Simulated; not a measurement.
**Ba, first-principles data**

Ba:
```
Ba
1.0
   -2.51000     2.51000     2.51000
    2.51000    -2.51000     2.51000
    2.51000     2.51000    -2.51000
Ba
1
Cartesian
  0.00000   0.00000   0.00000
```

Space group Im-3m (No. 229), bcc (W type); conventional cell a = 5.020 Å, b = 5.020 Å, c = 5.020 Å, α = 90.00°, β = 90.00°, γ = 90.00°.

Method: PBE (plane waves, PAW). Geometry: relaxed at this level of theory. Other levels are named where they apply.

Cell and energy:

| Item | Result |
|---|---|
| Volume per atom | 63.25 Å³ |
| Density | 3.61 g/cm³ |

Electronic structure:

| Property | Value |
|---|---|
| Electronic character | metallic (no gap) |
| Density of states at the Fermi level | 1.2 states/eV per atom (mean over ±0.08 eV) |

Mechanics:

| Property | Value |
|---|---|
| Bulk modulus (Birch–Murnaghan fit) | 8.5 GPa |
| Pressure derivative B′ | 2.7 |
| Elastic constants (relaxed ions, GPa) | C11 = 11.6, C12 = 7.2, C44 = 10.2 |
| Mechanical stability | stable (all eigenvalues of C positive) |
| Hill bulk and shear moduli | 8.7 and 5.6 GPa |
| Young's modulus | 13.8 GPa |
| Poisson's ratio | 0.23 |
| Debye temperature from the elastic constants | 103 K |

Measured values beside these (the calculation is for a static lattice, so differences also hold thermal and zero-point effects unless the basis says static lattice):

```tsv
quantity	measured	PBE	basis and source
a (Å)	4.995	5.020	static lattice; 0 K; as given in Gábor I. Csonka, John P. Perdew, Adrienn Ruzsinszky et al., Physical Review B (2009), arXiv:0903.4037
B₀ (GPa)	9.3	8.5	static lattice; 0 K; corrected for temperature and zero-point phonon effects; as given in H. Levämäki, M. P. J. Punkkinen, K. Kokko et al., Physical Review B (2014), arXiv:1402.3671
```

Symmetry was held in the PBE relaxation. As this level gives no gap, shear constants depend on the k-mesh and smearing (Fermi–Dirac, 0.1 eV here). Scalar-relativistic: spin–orbit coupling is off unless named, which matters more the heavier the elements.

Potentials: the later of the program's two PAW sets.
